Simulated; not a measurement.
# SiCO (triplet): one geometry, many settings, part 2 of 2

Gaussian basis; the settings change from run to run.

## Step 8: BCCD(T) on UHF/6-31G

Input file in.yaml:

```yaml
crystal:
  periodic: [false, false, false]
  atoms:
    - {symbol: C, position_ang: [0.000000, 0.000000, -1.725733]}
    - {symbol: Si, position_ang: [0.000000, 0.000000, 0.105667]}
    - {symbol: O, position_ang: [0.000000, 0.000000, 1.620067]}
basis:
  gaussian: {orbitals: 6-31G}
magnetization: {spin_polarized: true, initial_magnetization: 2}
correlation: {method: bccd_t, electrons: outside_noble_gas}
```

Started as:

```
dft run in.yaml --threads 1 --pin off --events-out ev --progress --plain --max-ram 2393MiB
```

What it wrote:

```text
Functional definition: HF
  name "HF"
  cite "Fock, Z. Phys. 61, 126 (1930) doi:10.1007/BF01340294"
  parent pbe
  exchange = exact_x
  correlation = 0
343 factors; integrals over basis functions are off by at most 9.3e-5 eV
mean field evaluation 1: about -10916.5203 eV, gradient 3.1e1 eV
mean field evaluation 2: about -10916.6071 eV, gradient 3.1e1 eV
mean field evaluation 4: about -10921.3381 eV, gradient 2.2e0 eV
mean field evaluation 8: about -10921.4641 eV, gradient 3.1e-1 eV
mean field evaluation 16: about -10921.4816 eV, gradient 4.7e-4 eV
mean field evaluation 32: about -10921.4810 eV, gradient 5.9e-2 eV
mean field evaluation 64: about -10917.6877 eV, gradient 1.7e-6 eV
mean field evaluation 96: about -10920.8325 eV, gradient 6.5e0 eV
mean field evaluation 128: about -10921.1946 eV, gradient 1.7e0 eV
mean field evaluation 160: about -10920.1733 eV, gradient 1.5e-2 eV
mean field evaluation 192: about -10916.6700 eV, gradient 6.3e-1 eV
mean field evaluation 224: about -10920.1728 eV, gradient 5.6e-2 eV
mean field evaluation 256: about -10918.4450 eV, gradient 4.5e-4 eV
mean field evaluation 288: about -10917.7810 eV, gradient 4.1e0 eV
mean field evaluation 320: about -10918.1559 eV, gradient 3.7e-1 eV
mean field evaluation 352: about -10916.6112 eV, gradient 1.4e-2 eV
mean field evaluation 384: about -10916.3511 eV, gradient 3.2e-3 eV
mean field evaluation 416: about -10917.8932 eV, gradient 7.1e-1 eV
mean field evaluation 448: about -10917.9180 eV, gradient 2.4e-1 eV
mean field evaluation 480: about -10918.2006 eV, gradient 1.7e0 eV
mean field evaluation 512: about -10916.9397 eV, gradient 2.5e-1 eV
mean field evaluation 544: about -10916.9471 eV, gradient 3.8e-2 eV
mean field evaluation 576: about -10916.6669 eV, gradient 5.0e-1 eV
mean field evaluation 608: about -10916.6546 eV, gradient 3.6e-3 eV
mean field evaluation 640: about -10917.4357 eV, gradient 1.6e0 eV
mean field evaluation 672: about -10917.5746 eV, gradient 5.4e-1 eV
mean field evaluation 704: about -10920.1733 eV, gradient 2.4e-2 eV
mean field evaluation 736: about -10920.1733 eV, gradient 1.1e-3 eV
mean field evaluation 768: about -10915.7377 eV, gradient 5.0e-1 eV
mean field evaluation 800: about -10916.5751 eV, gradient 1.3e0 eV
mean field evaluation 832: about -10920.5040 eV, gradient 2.8e0 eV
mean field evaluation 864: about -10918.4450 eV, gradient 4.5e-4 eV
mean field evaluation 896: about -10921.3677 eV, gradient 9.1e-1 eV
mean field evaluation 928: about -10918.4999 eV, gradient 1.2e1 eV
mean field evaluation 960: about -10920.1677 eV, gradient 2.0e-1 eV
mean field evaluation 992: about -10914.9043 eV, gradient 1.2e0 eV
mean field evaluation 1024: about -10915.4732 eV, gradient 2.9e1 eV
mean field evaluation 1056: about -10918.8808 eV, gradient 1.0e1 eV
mean field evaluation 1088: about -10921.4371 eV, gradient 4.2e-1 eV
mean field evaluation 1120: about -10920.1731 eV, gradient 4.4e-2 eV
mean field evaluation 1152: about -10920.1733 eV, gradient 3.6e-3 eV
mean field evaluation 1184: about -10918.1790 eV, gradient 5.8e-1 eV
mean field -10921.48162080 eV, -401.3570467183 hartree, gradient 3.5e-6 eV, S^2 2.097815; 15 other end points of the search recorded, 0 dependent functions left out
determinant -10921.48162080 eV, -401.3570467183 hartree, with singles and doubles -10928.45945826 eV, -401.6134775151 hartree
determinant -10920.17331953 eV, -401.3089675335 hartree, with singles and doubles -10926.88140129 eV, -401.5554849913 hartree
determinant -10918.74751557 eV, -401.2565702045 hartree, with singles and doubles -10925.36868543 eV, -401.4998937087 hartree
determinant -10918.44496348 eV, -401.2454516200 hartree, with singles and doubles -10924.53800786 eV, -401.4693668710 hartree
determinant -10917.68770371 eV, -401.2176228369 hartree, with singles and doubles -10924.49836249 eV, -401.4679099307 hartree
7 core orbitals not correlated: weight in the atoms' cores, before any rotation towards them, 1.000 or more for the frozen orbitals, at most 0.000 for the correlated occupied ones
reference -10921.48162080 eV, -401.3570467183 hartree; 8, 6 occupied and 16, 18 virtual orbitals, 343 factors
second order -6.80344854 eV of doubles, -0.00000000 eV of singles
cycle   1  -6.84553311 eV  change    1.3e-1 eV  update   3.7e-2
cycle   2  -6.88413414 eV  change   -3.9e-2 eV  update   1.6e-2
cycle   3  -6.89074213 eV  change   -6.6e-3 eV  update   7.0e-3
cycle   4  -6.88169845 eV  change    9.0e-3 eV  update   4.7e-3
cycle   5  -6.88579919 eV  change   -4.1e-3 eV  update   3.2e-3
cycle   6  -6.88359794 eV  change    2.2e-3 eV  update   1.8e-3
cycle   7  -6.88351534 eV  change    8.3e-5 eV  update   7.9e-4
cycle   8  -6.88380050 eV  change   -2.9e-4 eV  update   4.4e-4
cycle   9  -6.88366325 eV  change    1.4e-4 eV  update   2.7e-4
cycle  10  -6.88386402 eV  change   -2.0e-4 eV  update   1.2e-4
cycle  11  -6.88381191 eV  change    5.2e-5 eV  update   4.3e-5
cycle  12  -6.88384153 eV  change   -3.0e-5 eV  update   2.4e-5
cycle  13  -6.88383969 eV  change    1.8e-6 eV  update   1.4e-5
cycle  14  -6.88384081 eV  change   -1.1e-6 eV  update   7.5e-6
perturbative correction -0.51013267 eV, -0.0187470298 hartree
Total energy: -10928.87559428 eV, -401.6287702318 hartree
```

Wall time 4 s (1 thread of Arm Neoverse V1, shared host).

From the report: ⟨S²⟩ of the determinant 2.098 (pure triplet: 2.00); correlation -7.3940 eV; largest double amplitude 0.08.

## Step 9: MP2 on ROHF/cc-pVDZ

Input file in.yaml:

```yaml
crystal:
  periodic: [false, false, false]
  atoms:
    - {symbol: C, position_ang: [0.000000, 0.000000, -1.725733]}
    - {symbol: Si, position_ang: [0.000000, 0.000000, 0.105667]}
    - {symbol: O, position_ang: [0.000000, 0.000000, 1.620067]}
basis:
  gaussian: {orbitals: cc-pVDZ}
magnetization: {spin_polarized: false, initial_magnetization: 2}
correlation: {method: mp2, electrons: outside_noble_gas}
accuracy: high
output: {forces: true}
```

Launched as before.

What it wrote:

```text
Functional definition: HF
  name "HF"
  cite "Fock, Z. Phys. 61, 126 (1930) doi:10.1007/BF01340294"
  parent pbe
  exchange = exact_x
  correlation = 0
892 factors; integrals over basis functions are off by at most 3.8e-9 eV
mean field evaluation 1: about -10919.9379 eV, gradient 4.4e1 eV
mean field evaluation 2: about -10919.9512 eV, gradient 4.4e1 eV
mean field evaluation 4: about -10924.0031 eV, gradient 1.2e1 eV
mean field evaluation 8: about -10924.8061 eV, gradient 4.1e-1 eV
mean field evaluation 16: about -10921.0494 eV, gradient 1.2e0 eV
mean field -10924.80717098 eV, -401.4792584332 hartree, gradient 1.6e-8 eV, S^2 2.000000; 0 other end points of the search recorded, 0 dependent functions left out
mean field evaluation 32: about -10924.8327 eV, gradient 2.6e0 eV
mean field evaluation 64: about -10924.0519 eV, gradient 2.3e0 eV
7 core orbitals not correlated: weight in the atoms' cores, before any rotation towards them, 1.000 or more for the frozen orbitals, at most 0.000 for the correlated occupied ones
reference -10924.80717098 eV, -401.4792584332 hartree; 8, 6 occupied and 31, 33 virtual orbitals, 892 factors
second order -9.83512689 eV of doubles, -0.06555118 eV of singles
the calculation of the forces begins
Total energy: -10934.70784905 eV, -401.8431016414 hartree
Atom 0 at     0.000000     0.000000    -1.725733 Å, force    -0.000000    -0.000000    -0.762374 eV/Å
Atom 1 at     0.000000     0.000000     0.105667 Å, force    -0.000000    -0.000000    -1.574417 eV/Å
Atom 2 at     0.000000     0.000000     1.620067 Å, force     0.000000     0.000000     2.336791 eV/Å
Dipole moment:     0.000000     0.000000     0.005956 e Å
```

It took 2.6 s on 1 thread of Arm Neoverse V1, shared host.

## Step 10: BCCD(T) on UHF/STO-3G

Input file in.yaml:

```yaml
crystal:
  periodic: [false, false, false]
  atoms:
    - {symbol: C, position_ang: [0.000000, 0.000000, -1.725733]}
    - {symbol: Si, position_ang: [0.000000, 0.000000, 0.105667]}
    - {symbol: O, position_ang: [0.000000, 0.000000, 1.620067]}
basis:
  gaussian: {orbitals: STO-3G}
magnetization: {spin_polarized: true, initial_magnetization: 2}
correlation: {method: bccd_t, electrons: all}
```

The command is unchanged.

What it wrote:

```text
Functional definition: HF
  name "HF"
  cite "Fock, Z. Phys. 61, 126 (1930) doi:10.1007/BF01340294"
  parent pbe
  exchange = exact_x
  correlation = 0
230 factors; integrals over basis functions are off by at most 3.0e-5 eV
mean field evaluation 1: about -10786.8906 eV, gradient 2.3e1 eV
mean field evaluation 2: about -10786.9198 eV, gradient 2.3e1 eV
mean field evaluation 4: about -10791.4225 eV, gradient 2.6e0 eV
mean field evaluation 8: about -10791.7240 eV, gradient 6.9e-1 eV
mean field evaluation 16: about -10791.7867 eV, gradient 4.3e-3 eV
mean field evaluation 32: about -10791.8326 eV, gradient 4.3e-5 eV
mean field evaluation 64: about -10790.2749 eV, gradient 8.0e-1 eV
mean field evaluation 96: about -10790.2969 eV, gradient 2.4e-2 eV
mean field evaluation 128: about -10790.0878 eV, gradient 2.5e0 eV
mean field evaluation 160: about -10788.8229 eV, gradient 4.7e-2 eV
mean field evaluation 192: about -10787.7209 eV, gradient 1.1e-3 eV
mean field evaluation 224: about -10789.0519 eV, gradient 5.1e-1 eV
mean field evaluation 256: about -10789.0390 eV, gradient 3.1e-1 eV
mean field evaluation 288: about -10790.0383 eV, gradient 3.1e0 eV
mean field evaluation 320: about -10787.2032 eV, gradient 2.9e-4 eV
mean field evaluation 352: about -10791.2545 eV, gradient 9.5e-1 eV
mean field evaluation 384: about -10791.5708 eV, gradient 9.9e-1 eV
mean field -10791.83263668 eV, -396.5925344309 hartree, gradient 2.5e-6 eV, S^2 2.438614; 9 other end points of the search recorded, 0 dependent functions left out
determinant -10791.83263668 eV, -396.5925344309 hartree, with singles and doubles -10796.37380983 eV, -396.7594194661 hartree
determinant -10791.78390108 eV, -396.5907434308 hartree, with singles and doubles -10796.35392220 eV, -396.7586886093 hartree
determinant -10790.29692154 eV, -396.5360979405 hartree, with singles and doubles -10794.16974210 eV, -396.6784214711 hartree
determinant -10788.82268461 eV, -396.4819207327 hartree, with singles and doubles -10792.25736700 eV, -396.6081429824 hartree
determinant -10791.83263668 eV, -396.5925344309 hartree, with singles and doubles -10796.40429886 eV, -396.7605399175 hartree
determinant -10791.78390108 eV, -396.5907434308 hartree, with singles and doubles -10796.36389975 eV, -396.7590552776 hartree
reference -10791.83263668 eV, -396.5925344309 hartree; 15, 13 occupied and 4, 6 virtual orbitals, 230 factors
second order -3.20285822 eV of doubles, -0.00000000 eV of singles
cycle   1  -4.15807542 eV  change    4.1e-1 eV  update   8.0e-2
cycle   2  -4.41078670 eV  change   -2.5e-1 eV  update   5.0e-2
cycle   3  -4.40036781 eV  change    1.0e-2 eV  update   1.8e-2
cycle   4  -4.37605445 eV  change    2.4e-2 eV  update   1.1e-2
cycle   5  -4.36391536 eV  change    1.2e-2 eV  update   7.7e-3
cycle   6  -4.36204296 eV  change    1.9e-3 eV  update   3.5e-3
cycle   7  -4.36150413 eV  change    5.4e-4 eV  update   1.6e-3
cycle   8  -4.36104759 eV  change    4.6e-4 eV  update   7.8e-4
cycle   9  -4.36092357 eV  change    1.2e-4 eV  update   3.9e-4
cycle  10  -4.36087615 eV  change    4.7e-5 eV  update   1.8e-4
cycle  11  -4.36089268 eV  change   -1.7e-5 eV  update   9.0e-5
cycle  12  -4.36088895 eV  change    3.7e-6 eV  update   4.9e-5
cycle  13  -4.36087270 eV  change    1.6e-5 eV  update   2.8e-5
perturbative correction -0.64980278 eV, -0.0238798116 hartree
Total energy: -10796.84331215 eV, -396.7766733583 hartree
```

Run time: 2.2 s. Hardware: 1 thread of Arm Neoverse V1, shared host.

From the report: ⟨S²⟩ of the determinant 2.439 (pure triplet: 2.00); correlation -5.0107 eV; largest double amplitude 0.11.

## Step 11: All runs side by side

 † marks a result that the program doubts.

```
                           level         correlated  functions  energy (eV)    time
BCCD/STO-3G (on PBE0 orbitals) †  outside noble gas         19  -10796.0771  0.99 s
                      HF/cc-pVDZ                            46  -10924.9218   1.1 s
             CASSCF(4,5)/cc-pVDZ                            46  -10925.6807   1.4 s
            CCSD on ROHF/6-31G †            valence         31  -10928.4616   4.7 s
              MP2 on UHF/cc-pVDZ  outside noble gas         46  -10934.6934   1.2 s
          BCCD(T) on UHF/cc-pVDZ  outside noble gas         46  -10935.6801   1.5 s
            BCCD(T) on UHF/6-31G  outside noble gas         31  -10928.8756     4 s
             MP2 on ROHF/cc-pVDZ  outside noble gas         46  -10934.7078   2.6 s
           BCCD(T) on UHF/STO-3G                all         19  -10796.8433   2.2 s
```

## Step 12: Results

This closing draws on all 2 parts.

| quantity | value |
| --- | --- |
| runs | 9 |
| quickest | BCCD/STO-3G (on PBE0 orbitals) †, 0.99 s |
| slowest | CCSD on ROHF/6-31G †, 4.7 s |

**Reading.** Total energies in different bases, with other cores or another treatment of relativity can't be set against each other. CCSD on ROHF/6-31G † took 5 times as long as BCCD/STO-3G (on PBE0 orbitals) †; the jobs differ in more than the method.
